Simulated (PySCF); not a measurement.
# HF/def2-SVP run of SCl2O2 (SMILES O=S(=O)(Cl)Cl)

Aim: the polarisability of SCl2O2. Input form: a Python script.

The results are computed with PySCF 2.14.0.

5 further runs of the same task are left out: 5 set aside as unsound or not needed.

### Step 1. The system as given

SCl2O2: 5 atoms, total charge 0, spin state singlet. As SMILES, `O=S(=O)(Cl)Cl`. The shape is that of a PBE0-D4/def2-TZVP optimisation.

Bond lengths: O1–S2 1.415 Å, S2–O3 1.416 Å, S2–Cl4 2.013 Å, S2–Cl5 2.013 Å. Angles: O1–S2–O3 123.0°, O1–S2–Cl4 107.8°, O1–S2–Cl5 107.8°, O3–S2–Cl4 107.8°, O3–S2–Cl5 107.8°, Cl4–S2–Cl5 100.5°.

### Step 2. The polarisability at HF/def2-SVP

Input file input.py:

```python
import numpy
from pyscf import gto
from pyscf.prop.polarizability import rhf

mol = gto.M(
    atom='''
O      0.866100     0.300300    -1.246600
S     -0.068500     0.126800    -0.197800
O     -1.381700     0.653700    -0.241000
Cl    -0.209600    -1.845200     0.179900
Cl     0.793700     0.764400     1.505600
''',
    charge=0,
    verbose=3,
    max_memory=1860,
    basis='def2-svp',
)

myscf = mol.RHF()
myscf.conv_tol = 1e-05
myscf.kernel()

energy = myscf.e_tot
print('E(%s) = %.9f' % ('HF', energy))
pol = rhf.Polarizability(myscf)
alpha = pol.polarizability()
print('isotropic polarizability %.4f bohr^3' % (numpy.trace(alpha) / 3))
alpha_w = pol.polarizability_with_freq(freq=0.0774)
beta = pol.hyper_polarizability()
```

Command:

```bash
$ OMP_NUM_THREADS=1 python input.py
```

What values should one expect? Wanted: total energy; dipole moment; HOMO energy; LUMO energy; HOMO–LUMO gap; mean static polarisability; mean polarisability at ω = 0.0774 Eh.

Answer, from the run:

Level: HF/def2-SVP.

| quantity | value |
| --- | --- |
| total energy | -1465.58371 Eh |
| dipole moment | 2.29 D |
| HOMO energy | -13.70 eV |
| LUMO energy | 1.10 eV |
| HOMO–LUMO gap | 14.80 eV |
| mean static polarisability | 38.0 bohr³ |
| mean polarisability at ω = 0.0774 Eh | 38.9 bohr³ |

Mulliken charges run from -0.52 on O3 to +1.19 on S2; they depend strongly on the basis. The measured dipole moment is 1.81 D (NIST CCCBDB); the computed value is 0.48 D (27 %) too high.

**Sources of the measured values.**

NIST CCCBDB quotes, for the gas: dipole moment 1.81 D.

Timing: the PySCF run behind this (5 atoms in its input) took 25 s on one thread of Arm Neoverse V2. The host was shared with other jobs, which can slow a run.
